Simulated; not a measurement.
# CH₃+ (singlet): the correlation ladder at distance C1–H4 = 1.365 Å, cc-pVDZ, part 2 of 2

Gaussian basis; cc-pVDZ, core rule «outside noble gas», up to 1 orbitals frozen. Earlier steps stand in the parts before.

## 9. CASSCF and NEVPT2, 2 electrons in 2 orbitals

Input file in.yaml:

```yaml
crystal:
  periodic: [false, false, false]
  atoms:
    - {symbol: C, position_ang: [0.008908, 0.015893, -0.000051]}
    - {symbol: H, position_ang: [1.102060, 0.029790, -0.000284]}
    - {symbol: H, position_ang: [-0.549704, 0.955637, -0.002853]}
    - {symbol: H, position_ang: [-0.658508, -1.174807, 0.003740]}
basis:
  gaussian: {orbitals: cc-pVDZ}
total_charge: 1
correlation: {method: sc_nevpt2, electrons: outside_noble_gas, active_space: {window: {electrons: 2, orbitals: 2}}}
```

On the command line:

```sh
dft run in.yaml --threads 1 --pin off --events-out ev --progress --plain --max-ram 2393MiB
```

The program printed:

```text
Functional definition: HF
  name "HF"
  cite "Fock, Z. Phys. 61, 126 (1930) doi:10.1007/BF01340294"
  parent pbe
  exchange = exact_x
  correlation = 0
261 factors; integrals over basis functions are off by at most 1.3e-3 eV
mean field evaluation 1: about -1066.2959 eV, gradient 1.2e1 eV
mean field evaluation 2: about -1066.2951 eV, gradient 1.2e1 eV
mean field evaluation 4: about -1066.7405 eV, gradient 6.9e-1 eV
mean field evaluation 8: about -1066.7424 eV, gradient 7.4e-7 eV
mean field -1066.74244245 eV, -39.2020616961 hartree, gradient 1.1e-6 eV, S^2 0.000000; 0 other end points of the search recorded, 0 dependent functions left out
reference -1066.74244245 eV, -39.2020616961 hartree; 4, 4 occupied and 25, 25 virtual orbitals, 261 factors
state -1067.39114627 eV, -39.2259011216 hartree
state -1067.39114627 eV, -39.2259011216 hartree; corrected -1069.83377717 eV, -39.3156661516 hartree
Total energy: -1069.83377717 eV, -39.3156661516 hartree
```

Run time: 0.18 s. Hardware: 1 thread of Intel Xeon Platinum 8488C, shared host.

From the report: 4 determinants; active occupations 1.96, 0.04.

## 10. CASSCF and MRCISD+Q, 6 electrons in 7 orbitals

Changes to in.yaml since step 9:

```diff
@@ -10,2 +10,2 @@
 total_charge: 1
-correlation: {method: sc_nevpt2, electrons: outside_noble_gas, active_space: {window: {electrons: 2, orbitals: 2}}}
+correlation: {method: fic_mrcisd_q, electrons: outside_noble_gas, active_space: {window: {electrons: 6, orbitals: 7}, shells: [{species: C, l: s, shell: 2}, {species: C, l: p, shell: 2}, {species: H, l: s, shell: 1}]}}
```

Same command.

The program printed (excerpt; [...] marks lines left out):

```text
Functional definition: HF
  name "HF"
  cite "Fock, Z. Phys. 61, 126 (1930) doi:10.1007/BF01340294"
  parent pbe
[...]
512 factors; integrals over basis functions are off by at most 2.2e-7 eV
[...]
mean field -1066.74244030 eV, -39.2020616170 hartree, gradient 1.1e-6 eV, S^2 0.000000; 0 other end points of the search recorded, 0 dependent functions left out
reference -1066.74244030 eV, -39.2020616170 hartree; 4, 4 occupied and 25, 25 virtual orbitals, 512 factors
state -1068.71584208 eV, -39.2745827950 hartree
contracted CI cycle   1: correlation 0.00000000 eV, 0.0000000000 hartree, residual 1.17e1 eV
contracted CI cycle   2: correlation -1.66725973 eV, -0.0612706650 hartree, residual 2.39e0 eV
contracted CI cycle   3: correlation -1.73189129 eV, -0.0636458309 hartree, residual 4.56e-1 eV
contracted CI cycle   4: correlation -1.73416521 eV, -0.0637293960 hartree, residual 9.52e-2 eV
contracted CI cycle   5: correlation -1.73425867 eV, -0.0637328306 hartree, residual 1.93e-2 eV
contracted CI cycle   6: correlation -1.73426259 eV, -0.0637329746 hartree, residual 4.25e-3 eV
contracted CI cycle   7: correlation -1.73426277 eV, -0.0637329813 hartree, residual 9.30e-4 eV
state -1068.71584208 eV, -39.2745827950 hartree; corrected -1070.49331382 eV, -39.3399036764 hartree
Total energy: -1070.49331382 eV, -39.3399036764 hartree
Checks for a lower state left out: starts, orbital_swaps
```

It took 0.9 s on 1 thread of Intel Xeon Platinum 8488C, shared host.

From the report: 321 determinants; active occupations 1.98, 1.98, 1.96, 0.04, 0.02, 0.02, 0.01.

## 11. CASSCF and MRCISD+Q(relaxed), 6 electrons in 7 orbitals

Input file in.yaml:

```yaml
crystal:
  periodic: [false, false, false]
  atoms:
    - {symbol: C, position_ang: [0.008908, 0.015893, -0.000051]}
    - {symbol: H, position_ang: [1.102060, 0.029790, -0.000284]}
    - {symbol: H, position_ang: [-0.549704, 0.955637, -0.002853]}
    - {symbol: H, position_ang: [-0.658508, -1.174807, 0.003740]}
basis:
  gaussian: {orbitals: cc-pVDZ}
total_charge: 1
correlation: {method: fic_mrcisd_q_relaxed, electrons: outside_noble_gas, active_space: {window: {electrons: 6, orbitals: 7}, shells: [{species: C, l: s, shell: 2}, {species: C, l: p, shell: 2}, {species: H, l: s, shell: 1}]}}
```

Launched as before.

The program printed (excerpt; [...] marks lines left out):

```text
Functional definition: HF
  name "HF"
  cite "Fock, Z. Phys. 61, 126 (1930) doi:10.1007/BF01340294"
  parent pbe
[...]
512 factors; integrals over basis functions are off by at most 2.2e-7 eV
[...]
mean field -1066.74244030 eV, -39.2020616170 hartree, gradient 1.1e-6 eV, S^2 0.000000; 0 other end points of the search recorded, 0 dependent functions left out
reference -1066.74244030 eV, -39.2020616170 hartree; 4, 4 occupied and 25, 25 virtual orbitals, 512 factors
state -1068.71584208 eV, -39.2745827950 hartree
contracted CI cycle   1: correlation 0.00000000 eV, 0.0000000000 hartree, residual 1.17e1 eV
contracted CI cycle   2: correlation -1.66725973 eV, -0.0612706650 hartree, residual 2.54e0 eV
contracted CI cycle   3: correlation -1.74476257 eV, -0.0641188418 hartree, residual 8.02e-1 eV
contracted CI cycle   4: correlation -1.75233714 eV, -0.0643972022 hartree, residual 3.16e-1 eV
contracted CI cycle   5: correlation -1.75355087 eV, -0.0644418058 hartree, residual 1.22e-1 eV
contracted CI cycle   6: correlation -1.75375513 eV, -0.0644493123 hartree, residual 5.16e-2 eV
contracted CI cycle   7: correlation -1.75378936 eV, -0.0644505702 hartree, residual 2.13e-2 eV
contracted CI cycle   8: correlation -1.75379544 eV, -0.0644507936 hartree, residual 7.82e-3 eV
contracted CI cycle   9: correlation -1.75379628 eV, -0.0644508247 hartree, residual 3.17e-3 eV
contracted CI cycle  10: correlation -1.75379642 eV, -0.0644508297 hartree, residual 1.26e-3 eV
contracted CI cycle  11: correlation -1.75379644 eV, -0.0644508305 hartree, residual 4.33e-4 eV
state -1068.71584208 eV, -39.2745827950 hartree; corrected -1070.51464401 eV, -39.3406875464 hartree
Total energy: -1070.51464401 eV, -39.3406875464 hartree
Checks for a lower state left out: starts, orbital_swaps
```

Run time: 1.1 s. Hardware: 1 thread of Intel Xeon Platinum 8488C, shared host.

From the report: 321 determinants; active occupations 1.98, 1.98, 1.96, 0.04, 0.02, 0.02, 0.01.

## 12. CASSCF and NEVPT2, 6 electrons in 7 orbitals

Input file in.yaml:

```yaml
crystal:
  periodic: [false, false, false]
  atoms:
    - {symbol: C, position_ang: [0.008908, 0.015893, -0.000051]}
    - {symbol: H, position_ang: [1.102060, 0.029790, -0.000284]}
    - {symbol: H, position_ang: [-0.549704, 0.955637, -0.002853]}
    - {symbol: H, position_ang: [-0.658508, -1.174807, 0.003740]}
basis:
  gaussian: {orbitals: cc-pVDZ}
total_charge: 1
correlation: {method: sc_nevpt2, electrons: outside_noble_gas, active_space: {window: {electrons: 6, orbitals: 7}, shells: [{species: C, l: s, shell: 2}, {species: C, l: p, shell: 2}, {species: H, l: s, shell: 1}]}}
```

Same command.

The program printed:

```text
Functional definition: HF
  name "HF"
  cite "Fock, Z. Phys. 61, 126 (1930) doi:10.1007/BF01340294"
  parent pbe
  exchange = exact_x
  correlation = 0
512 factors; integrals over basis functions are off by at most 2.2e-7 eV
mean field evaluation 1: about -1066.2959 eV, gradient 1.2e1 eV
mean field evaluation 2: about -1066.2951 eV, gradient 1.2e1 eV
mean field evaluation 4: about -1066.7405 eV, gradient 6.9e-1 eV
mean field evaluation 8: about -1066.7424 eV, gradient 7.4e-7 eV
mean field -1066.74244030 eV, -39.2020616170 hartree, gradient 1.1e-6 eV, S^2 0.000000; 0 other end points of the search recorded, 0 dependent functions left out
reference -1066.74244030 eV, -39.2020616170 hartree; 4, 4 occupied and 25, 25 virtual orbitals, 512 factors
state -1068.71584208 eV, -39.2745827950 hartree
state -1068.71584208 eV, -39.2745827950 hartree; corrected -1070.04218577 eV, -39.3233250263 hartree
Total energy: -1070.04218577 eV, -39.3233250263 hartree
Checks for a lower state left out: starts, orbital_swaps
```

It took 0.45 s on 1 thread of Intel Xeon Platinum 8488C, shared host.

From the report: 321 determinants; active occupations 1.98, 1.98, 1.96, 0.04, 0.02, 0.02, 0.01.

## 13. Full CI

Changes to in.yaml since step 12:

```diff
@@ -10,2 +10,2 @@
 total_charge: 1
-correlation: {method: sc_nevpt2, electrons: outside_noble_gas, active_space: {window: {electrons: 6, orbitals: 7}, shells: [{species: C, l: s, shell: 2}, {species: C, l: p, shell: 2}, {species: H, l: s, shell: 1}]}}
+correlation: {method: fci, electrons: outside_noble_gas}
```

Same command.

The program printed:

```text
Functional definition: HF
  name "HF"
  cite "Fock, Z. Phys. 61, 126 (1930) doi:10.1007/BF01340294"
  parent pbe
  exchange = exact_x
  correlation = 0
512 factors; integrals over basis functions are off by at most 2.2e-7 eV
mean field evaluation 1: about -1066.2959 eV, gradient 1.2e1 eV
mean field evaluation 2: about -1066.2951 eV, gradient 1.2e1 eV
mean field evaluation 4: about -1066.7405 eV, gradient 6.9e-1 eV
mean field evaluation 8: about -1066.7424 eV, gradient 7.4e-7 eV
mean field -1066.74244030 eV, -39.2020616170 hartree, gradient 1.1e-6 eV, S^2 0.000000; 0 other end points of the search recorded, 0 dependent functions left out
1 core orbitals not correlated: weight in the atoms' cores, before any rotation towards them, 1.000 or more for the frozen orbitals, at most 0.000 for the correlated occupied ones
reference -1066.74244030 eV, -39.2020616170 hartree; 3, 3 occupied and 25, 25 virtual orbitals, 512 factors
state -1070.50138544 eV, -39.3402003031 hartree
Total energy: -1070.50138544 eV, -39.3402003031 hartree
```

Wall time 6.5 s (1 thread of Intel Xeon Platinum 8488C, shared host); peak memory 0.32 GiB.

From the report: 2,701,046 determinants, symmetry A1.

## 14. Natural occupations

Natural occupations of the FCI state about the gap (report; correlated orbitals 1 to 10): 1.964, 1.960, 1.944, 0.037, 0.020, 0.020, 0.018, 0.007, 0.007, 0.006. The count of effectively unpaired electrons, Σ n²(2 − n)², is 0.03; a single determinant of this spin has 0.

## 15. All levels against the top one

The yardstick is full CI for this spin, exact in this basis with these frozen cores. Rows without a time come out of other runs: HF, MP2 and CCSD of CCSD(T), CCSDT of CCSDT(Q), CASSCF and MRCISD of the multireference runs. The times of RCCSD(T) include forces.

Differences are taken before rounding.

| method | energy from the lowest RHF (meV) | from FCI (meV) | time |
| --- | --- | --- | --- |
| RHF | 0.0 | +3758.9 |  |
| RMP2 | -2996.6 | +762.4 |  |
| CISD | -3568.0 | +191.0 | 0.42 s |
| RCCSD | -3685.5 | +73.4 |  |
| RCCSD(T) | -3744.7 | +14.2 | 0.24 s |
| BCCD(T) | -3744.7 | +14.2 | 0.21 s |
| RCCSDT | -3756.3 | +2.6 |  |
| RCCSDT(Q) | -3758.5 | +0.4 | 0.57 s |
| RCCSDTQ | -3758.9 | +0.1 | 6.5 s |
| CASSCF pair | -648.7 | +3110.2 |  |
| NEVPT2 pair | -3091.3 | +667.6 | 0.18 s |
| MRCISD pair | -3627.3 | +131.7 |  |
| MRCISD+Q pair | -3765.7 | -6.7 | 0.27 s |
| CASSCF valence | -1973.4 | +1785.5 |  |
| NEVPT2 valence | -3299.7 | +459.2 | 0.45 s |
| MRCISD valence | -3707.7 | +51.3 |  |
| MRCISD+Q valence | -3750.9 | +8.1 | 0.9 s |
| MRCISD+Q(relaxed) valence | -3772.2 | -13.3 | 1.1 s |
| FCI | -3758.9 | 0 | 6.5 s |

Among the levels timed on like hardware and quicker than the yardstick, those that no quicker one beats, quickest first: NEVPT2 pair (0.18 s, +667.6 meV); BCCD(T) (0.21 s, +14.2 meV); MRCISD+Q pair (0.27 s, -6.7 meV); RCCSDT(Q) (0.57 s, +0.4 meV). Runs this short are mostly start-up, so their order is noise.

## 16. Results

The summary covers parts 1 to 2.

| quantity | value |
| --- | --- |
| FCI below the RHF energy | -3.7589 eV |
| RMP2 from FCI | +762.4 meV |
| RCCSD from FCI | +73.4 meV |
| RCCSD(T) from FCI | +14.2 meV |
| RCCSDT(Q) from FCI | +0.4 meV |
| NEVPT2 pair from FCI | +667.6 meV |
| MRCISD+Q pair from FCI | -6.7 meV |
| NEVPT2 valence from FCI | +459.2 meV |
| levels within 1 kcal/mol (43 meV) | RCCSD(T), BCCD(T), RCCSDT, RCCSDT(Q), RCCSDTQ, MRCISD+Q pair, MRCISD+Q valence, MRCISD+Q(relaxed) valence |
| T1 diagnostic | 0.006 |
| effectively unpaired electrons | 0.03 |

**Reading.** RCCSD(T) misses by +14.2 meV, 0.4 % of the correlation energy. MRCISD+Q pair, MRCISD+Q(relaxed) valence fall below full CI: the +Q correction isn't variational, and the cores differ from full CI's. One determinant dominates. Of the multireference levels listed MRCISD+Q pair comes nearest in total energy (-6.7 meV), which doesn't show that its space is the better one. These misses are within one basis, not against nature.
